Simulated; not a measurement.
# C₂H₄Cl₂: a spread of methods and bases

Aim: run C₂H₄Cl₂ under a spread of inputs, and see what each costs and gives.

Program: an electronic-structure code, Gaussian basis. Level of theory: the settings change from run to run. These are calculated values, not measurements.

## (1) The molecule

The structure was relaxed beforehand with PBE0-D4 in a triple-zeta def2 set.

SMILES `ClCCCl`, 8 atoms, charge 0, spin multiplicity 1.

Atoms are counted from 1 here; the program's logs count them from 0.

Bond lengths: Cl1–C2 1.776 Å, C2–C3 1.504 Å, C2–H5 1.091 Å, C2–H6 1.089 Å, C3–Cl4 1.776 Å, C3–H7 1.091 Å, C3–H8 1.089 Å. Angles: Cl1–C2–C3 112.5°, Cl1–C2–H5 107.0°, Cl1–C2–H6 107.4°, C3–C2–H5 109.3°, C3–C2–H6 111.2°, H5–C2–H6 109.3°, C2–C3–Cl4 112.5°, C2–C3–H7 109.3°, C2–C3–H8 111.2°, Cl4–C3–H7 107.0°, Cl4–C3–H8 107.4°, H7–C3–H8 109.3°.

## (2) wPBEh/cc-pVTZ-DK

The input, in.yaml:

```yaml
crystal:
  periodic: [false, false, false]
  atoms:
    - {symbol: Cl, position_ang: [-2.031774, 0.139958, -0.476332]}
    - {symbol: C, position_ang: [-0.451307, 0.555039, 0.219230]}
    - {symbol: C, position_ang: [0.639141, -0.378713, -0.229440]}
    - {symbol: Cl, position_ang: [0.443858, -2.017868, 0.425547]}
    - {symbol: H, position_ang: [-0.214793, 1.568727, -0.108300]}
    - {symbol: H, position_ang: [-0.558773, 0.543597, 1.302919]}
    - {symbol: H, position_ang: [1.601284, -0.005760, 0.125480]}
    - {symbol: H, position_ang: [0.664565, -0.462180, -1.315004]}
basis:
  gaussian: {orbitals: cc-pVTZ-DK}
hamiltonian: {xc: {name: wPBEh}}
output: {forces: true}
```

Launch:

```bash
> dft run in.yaml --threads 4 --pin off --events-out ev --progress --plain --max-ram 10444MiB
```

What it wrote:

```text
Functional definition: wPBEh
  name "wPBEh"
  cite "Heyd, Scuseria & Ernzerhof, J. Chem. Phys. 118, 8207 (2003) doi:10.1063/1.1564060"
  cite "Krukau, Vydrov, Izmaylov & Scuseria, J. Chem. Phys. 125, 224106 (2006) doi:10.1063/1.2404663"
  cite "Heyd & Scuseria, J. Chem. Phys. 120, 7274 (2004) doi:10.1063/1.1668634"
  cite "Ernzerhof & Perdew, J. Chem. Phys. 109, 3313 (1998) doi:10.1063/1.476928"
  cite "Perdew, Burke & Ernzerhof, Phys. Rev. Lett. 77, 3865 (1996) doi:10.1103/PhysRevLett.77.3865"
  parent pbe
  parameter a = 0.25
  parameter omega = 0.11/bohr
  exchange = wpbe_x - a*pbe_x_sr(omega) + a*exact_x_sr(omega)
  correlation = pbe_c
1200 factors; their error is unknown
89 factors; integrals over basis functions are off by at most 3.0e-7 eV
mean field evaluation 1: about -27250.3037 eV, gradient 4.5e1 eV
mean field evaluation 2: about -27245.0581 eV, gradient 6.2e1 eV
mean field evaluation 4: about -27254.9019 eV, gradient 1.4e0 eV
mean field evaluation 8: about -27255.0655 eV, gradient 4.0e-1 eV
mean field evaluation 16: about -27255.0656 eV, gradient 3.8e-5 eV
mean field -27255.06562446 eV, -1001.6051875519 hartree, gradient 3.8e-5 eV, S^2 0.000000; 0 other end points of the search recorded, 0 dependent functions left out
the calculation of the forces begins
reference -27255.06565838 eV, -1001.6051887985 hartree; 25, 25 occupied and 159, 159 virtual orbitals, 1200 factors
Total energy: -27255.06565838 eV, -1001.6051887985 hartree
Relativity: scalar
Atom 0 at    -2.031774     0.139958    -0.476332 Å, force    -0.133312    -0.022500    -0.054417 eV/Å
Atom 1 at    -0.451307     0.555039     0.219230 Å, force     0.136236     0.065469     0.078663 eV/Å
Atom 2 at     0.639141    -0.378713    -0.229440 Å, force     0.046568     0.146006    -0.074485 eV/Å
Atom 3 at     0.443858    -2.017868     0.425547 Å, force    -0.004011    -0.136359     0.051280 eV/Å
Atom 4 at    -0.214793     1.568727    -0.108300 Å, force    -0.010125    -0.039313     0.014831 eV/Å
Atom 5 at    -0.558773     0.543597     1.302919 Å, force     0.000237     0.002465    -0.044238 eV/Å
Atom 6 at     1.601284    -0.005760     0.125480 Å, force    -0.037134    -0.015358    -0.015911 eV/Å
Atom 7 at     0.664565    -0.462180    -1.315004 Å, force     0.001539    -0.000410     0.044279 eV/Å
Dipole moment:     0.366535     0.424019     0.008376 e Å
```

Wall time 2.9 s (4 threads of Arm Neoverse V1, shared host); peak memory 0.48 GiB.

Largest force 0.170 eV/Å, dipole 2.69 D.

## (3) SVWN5/x2c-TZVPPall

Options: charge +1, multiplicity 2, atoms shaken by 0.08 Å, the search for lower states set to light.

The input, in.yaml:

```yaml
crystal:
  periodic: [false, false, false]
  atoms:
    - {symbol: Cl, position_ang: [-1.937620, 0.122690, -0.582605]}
    - {symbol: C, position_ang: [-0.438549, 0.556607, 0.270063]}
    - {symbol: C, position_ang: [0.586960, -0.321011, -0.266639]}
    - {symbol: Cl, position_ang: [0.510136, -1.978336, 0.489118]}
    - {symbol: H, position_ang: [-0.006604, 1.548272, -0.193891]}
    - {symbol: H, position_ang: [-0.552153, 0.491037, 1.312914]}
    - {symbol: H, position_ang: [1.679935, 0.035539, 0.138904]}
    - {symbol: H, position_ang: [0.703886, -0.472470, -1.296852]}
basis:
  gaussian: {orbitals: x2c-TZVPPall}
total_charge: 1
magnetization: {spin_polarized: true, initial_magnetization: 1}
hamiltonian: {xc: {name: SVWN5}}
scf: {lower_state_search: light}
```

The command is unchanged.

What it wrote:

```text
Functional definition: SVWN5
  name "SVWN5"
  cite "Dirac, Proc. Camb. Phil. Soc. 26, 376 (1930) doi:10.1017/S0305004100016108"
  cite "Slater, Phys. Rev. 81, 385 (1951) doi:10.1103/PhysRev.81.385"
  cite "Vosko, Wilk & Nusair, Can. J. Phys. 58, 1200 (1980) doi:10.1139/p80-159"
  exchange = slater_x
  correlation = vwn5_c
1190 factors; their error is unknown
mean field evaluation 1: about -27131.0090 eV, gradient 6.8e1 eV
mean field evaluation 2: about -27059.1329 eV, gradient 1.2e2 eV
mean field evaluation 4: about -27146.4776 eV, gradient 2.9e1 eV
mean field evaluation 8: about -27151.8611 eV, gradient 3.6e0 eV
mean field evaluation 16: about -27151.9499 eV, gradient 8.0e-3 eV
mean field evaluation 32: about -27150.9236 eV, gradient 7.6e0 eV
mean field -27151.94987937 eV, -997.8157538143 hartree, gradient 3.1e-6 eV, S^2 0.750965; 7 other end points of the search recorded, 0 dependent functions left out
reference -27151.94990820 eV, -997.8157548736 hartree; 25, 24 occupied and 177, 178 virtual orbitals, 1190 factors
Total energy: -27151.94990820 eV, -997.8157548736 hartree
Relativity: scalar
```

Wall time 4.8 s (4 threads of Arm Neoverse V1, shared host); peak memory 0.52 GiB.

⟨S²⟩ 0.751.

## (4) wB97X-V/def2-mTZVPP

Options: multiplicity 3, high accuracy, the search for lower states set to light.

The input, in.yaml:

```yaml
crystal:
  periodic: [false, false, false]
  atoms:
    - {symbol: Cl, position_ang: [-2.031774, 0.139958, -0.476332]}
    - {symbol: C, position_ang: [-0.451307, 0.555039, 0.219230]}
    - {symbol: C, position_ang: [0.639141, -0.378713, -0.229440]}
    - {symbol: Cl, position_ang: [0.443858, -2.017868, 0.425547]}
    - {symbol: H, position_ang: [-0.214793, 1.568727, -0.108300]}
    - {symbol: H, position_ang: [-0.558773, 0.543597, 1.302919]}
    - {symbol: H, position_ang: [1.601284, -0.005760, 0.125480]}
    - {symbol: H, position_ang: [0.664565, -0.462180, -1.315004]}
basis:
  gaussian: {orbitals: def2-mTZVPP}
magnetization: {spin_polarized: true, initial_magnetization: 2}
hamiltonian: {xc: {name: wB97X-V}}
accuracy: high
scf: {lower_state_search: light}
output: {forces: true}
```

The command is unchanged.

What it wrote:

```text
Functional definition: wB97X-V
  name "wB97X-V"
  cite "Mardirossian & Head-Gordon, Phys. Chem. Chem. Phys. 16, 9904 (2014) doi:10.1039/C3CP54374A"
  cite "Becke, J. Chem. Phys. 107, 8554 (1997) doi:10.1063/1.475007"
  cite "Vydrov & Van Voorhis, J. Chem. Phys. 133, 244103 (2010) doi:10.1063/1.3521275"
  parameter omega = 0.3/bohr
  parameter cx = 0.167
  parameter cx1 = 0.603
  parameter cx2 = 1.194
  parameter css0 = 0.556
  parameter css1 = -0.257
  parameter cos0 = 1.219
  parameter cos1 = -1.850
  parameter b = 6.0
  parameter c = 0.01
  exchange = spin_sum(e_x_unif_sr(omega)*poly(b97_u_x, 1 - cx, cx1, cx2)) + cx*exact_x_sr(omega) + exact_x_lr(omega)
  correlation = spin_sum(e_c_pw_same_spin*poly(b97_u_same, css0, css1))
      + integral(e_c_pw_opposite_spin*poly(b97_u_opposite, cos0, cos1)) + vv10(b, c)
2319 factors; integrals over basis functions are off by at most 4.0e-9 eV
377 factors; integrals over basis functions are off by at most 1.9e-9 eV
mean field evaluation 1: about -27171.8714 eV, gradient 1.9e1 eV
mean field evaluation 2: about -27172.5629 eV, gradient 1.4e1 eV
mean field evaluation 4: about -27173.4939 eV, gradient 4.9e-1 eV
mean field evaluation 8: about -27173.6335 eV, gradient 1.1e-1 eV
mean field evaluation 16: about -27173.6371 eV, gradient 2.8e-2 eV
mean field evaluation 32: about -27174.4553 eV, gradient 1.2e-1 eV
mean field -27174.45970389 eV, -998.6429746077 hartree, gradient 2.7e-8 eV, S^2 2.004705; 4 other end points of the search recorded, 0 dependent functions left out
the calculation of the forces begins
reference -27174.45970380 eV, -998.6429746044 hartree; 26, 24 occupied and 86, 88 virtual orbitals, 2319 factors
WARN: the results are in doubt because the forces break the atoms' symmetry
Total energy: -27174.45970380 eV, -998.6429746044 hartree
Atom 0 at    -2.031774     0.139958    -0.476332 Å, force    -0.476746    -0.287737    -0.242025 eV/Å
Atom 1 at    -0.451307     0.555039     0.219230 Å, force     0.877504     0.581296    -0.078969 eV/Å
Atom 2 at     0.639141    -0.378713    -0.229440 Å, force     0.054734     7.890955    -2.888477 eV/Å
Atom 3 at     0.443858    -2.017868     0.425547 Å, force    -0.895887    -8.262564     3.306057 eV/Å
Atom 4 at    -0.214793     1.568727    -0.108300 Å, force    -0.361962     0.185748     0.135306 eV/Å
Atom 5 at    -0.558773     0.543597     1.302919 Å, force    -0.033995     0.001792     0.231186 eV/Å
Atom 6 at     1.601284    -0.005760     0.125480 Å, force     0.501135    -0.129560    -0.042731 eV/Å
Atom 7 at     0.664565    -0.462180    -1.315004 Å, force     0.335217     0.020070    -0.420347 eV/Å
Dipole moment:     0.429558     0.129634     0.110494 e Å
In doubt: the forces break the atoms' symmetry
```

Wall time 75 s (4 threads of Arm Neoverse V1, shared host); peak memory 0.98 GiB.

Largest force 8.944 eV/Å, dipole 2.22 D, ⟨S²⟩ 2.005. The log holds a warning on this run.

## (5) rPW86-PBE/def2-SVP

This run has charge +1, multiplicity 2, high accuracy, the search for lower states set to full.

Edit in.yaml of step 4 so:

```diff
@@ -12,7 +12,7 @@
 basis:
-  gaussian: {orbitals: def2-mTZVPP}
-magnetization: {spin_polarized: true, initial_magnetization: 2}
-hamiltonian: {xc: {name: wB97X-V}}
+  gaussian: {orbitals: def2-SVP}
+total_charge: 1
+magnetization: {spin_polarized: true, initial_magnetization: 1}
+hamiltonian: {xc: {name: rPW86-PBE}}
 accuracy: high
-scf: {lower_state_search: light}
-output: {forces: true}
+scf: {lower_state_search: full}
```

Same command.

What it wrote:

```text
Functional definition: rPW86-PBE
  name "rPW86-PBE"
  cite "Murray, Lee & Langreth, J. Chem. Theory Comput. 5, 2754 (2009) doi:10.1021/ct900365q"
  cite "Perdew, Burke & Ernzerhof, Phys. Rev. Lett. 77, 3865 (1996) doi:10.1103/PhysRevLett.77.3865"
  parent pbe
  exchange = rpw86_x
  correlation = pbe_c
1909 factors; integrals over basis functions are off by at most 4.0e-9 eV
mean field evaluation 1: about -27176.2532 eV, gradient 5.3e1 eV
mean field evaluation 2: about -27176.2500 eV, gradient 5.3e1 eV
mean field evaluation 4: about -27189.6297 eV, gradient 1.2e1 eV
mean field evaluation 8: about -27190.3970 eV, gradient 7.9e-1 eV
mean field evaluation 16: about -27190.4004 eV, gradient 6.8e-3 eV
mean field evaluation 32: about -27190.4004 eV, gradient 5.7e-8 eV
mean field evaluation 64: about -27190.3383 eV, gradient 3.5e-1 eV
mean field evaluation 96: about -27176.2142 eV, gradient 5.3e1 eV
mean field evaluation 128: about -27190.3840 eV, gradient 1.2e0 eV
mean field -27190.40036867 eV, -999.2287832333 hartree, gradient 3.0e-8 eV, S^2 0.751036; 13 other end points of the search recorded, 0 dependent functions left out
reference -27190.40037860 eV, -999.2287835983 hartree; 25, 24 occupied and 59, 60 virtual orbitals, 1909 factors
Total energy: -27190.40037860 eV, -999.2287835983 hartree
```

It took 28 s on 4 threads of Arm Neoverse V1, shared host; peak memory 0.52 GiB.

⟨S²⟩ 0.751.

## (6) B2GP-PLYP/x2c-TZVPPall

Options: atoms shaken by 0.03 Å, a grid of angular degree 11.

The input, in.yaml:

```yaml
crystal:
  periodic: [false, false, false]
  atoms:
    - {symbol: Cl, position_ang: [-2.064691, 0.055747, -0.508096]}
    - {symbol: C, position_ang: [-0.476502, 0.563327, 0.235400]}
    - {symbol: C, position_ang: [0.634884, -0.353396, -0.269219]}
    - {symbol: Cl, position_ang: [0.453717, -2.028961, 0.413854]}
    - {symbol: H, position_ang: [-0.253303, 1.601787, -0.083991]}
    - {symbol: H, position_ang: [-0.525961, 0.540446, 1.305713]}
    - {symbol: H, position_ang: [1.626529, -0.059853, 0.122124]}
    - {symbol: H, position_ang: [0.686570, -0.445604, -1.321638]}
basis:
  gaussian: {orbitals: x2c-TZVPPall, final_grid: {core_spheres: 5, valence_spheres: 4, degree: 11}}
hamiltonian: {xc: {name: B2GP-PLYP}}
output: {forces: true}
```

The command is unchanged.

What it wrote:

```text
Functional definition: B2GP-PLYP
  name "B2GP-PLYP"
  cite "Karton, Tarnopolsky, Lamère, Schatz & Martin, J. Phys. Chem. A 112, 12868 (2008) doi:10.1021/jp801805p"
  cite "Becke, Phys. Rev. A 38, 3098 (1988) doi:10.1103/PhysRevA.38.3098"
  cite "Lee, Yang & Parr, Phys. Rev. B 37, 785 (1988) doi:10.1103/PhysRevB.37.785"
  parameter a = 0.65
  parameter c = 0.36
  exchange = (1 - a)*b88_x + a*exact_x
  correlation = (1 - c)*lyp_c + c*(mp2_os + mp2_ss)
1197 factors; integrals over basis functions are off by at most 1.4e-3 eV
mean field evaluation 1: about -27242.4145 eV, gradient 2.3e1 eV
mean field evaluation 2: about -27242.5543 eV, gradient 2.3e1 eV
mean field evaluation 4: about -27243.8240 eV, gradient 4.0e0 eV
mean field evaluation 8: about -27243.8608 eV, gradient 3.0e-2 eV
mean field evaluation 16: about -27243.8608 eV, gradient 2.1e-5 eV
mean field -27243.86075690 eV, -1001.1934162642 hartree, gradient 6.4e-6 eV, S^2 0.000000; 0 other end points of the search recorded, 0 dependent functions left out
12 core orbitals not correlated: weight in the atoms' cores, before any rotation towards them, 1.000 or more for the frozen orbitals, at most 0.000 for the correlated occupied ones
reference -27243.86089664 eV, -1001.1934213994 hartree; 13, 13 occupied and 177, 177 virtual orbitals, 1197 factors
second order -22.76903405 eV of doubles, -0.00000000 eV of singles
the calculation of the forces begins
Total energy: -27252.05774890 eV, -1001.4946501638 hartree
Relativity: scalar
Atom 0 at    -2.064691     0.055747    -0.508096 Å, force     0.737922     0.441927     0.554383 eV/Å
Atom 1 at    -0.476502     0.563327     0.235400 Å, force     0.470873     0.069158    -1.403277 eV/Å
Atom 2 at     0.634884    -0.353396    -0.269219 Å, force     0.435862    -0.274846     1.893921 eV/Å
Atom 3 at     0.453717    -2.028961     0.413854 Å, force    -0.094937     0.355514    -0.285479 eV/Å
Atom 4 at    -0.253303     1.601787    -0.083991 Å, force    -0.355864    -0.669852     0.087250 eV/Å
Atom 5 at    -0.525961     0.540446     1.305713 Å, force    -0.351182    -0.159425     0.364315 eV/Å
Atom 6 at     1.626529    -0.059853     0.122124 Å, force    -0.682844     0.254528    -0.290684 eV/Å
Atom 7 at     0.686570    -0.445604    -1.321638 Å, force    -0.159830    -0.017003    -0.920428 eV/Å
Dipole moment:     0.361866     0.451666     0.007737 e Å
```

It took 5 s on 4 threads of Arm Neoverse V1, shared host; peak memory 0.6 GiB.

Largest force 1.963 eV/Å, dipole 2.78 D.

(Part 1 of 2 ends here.)
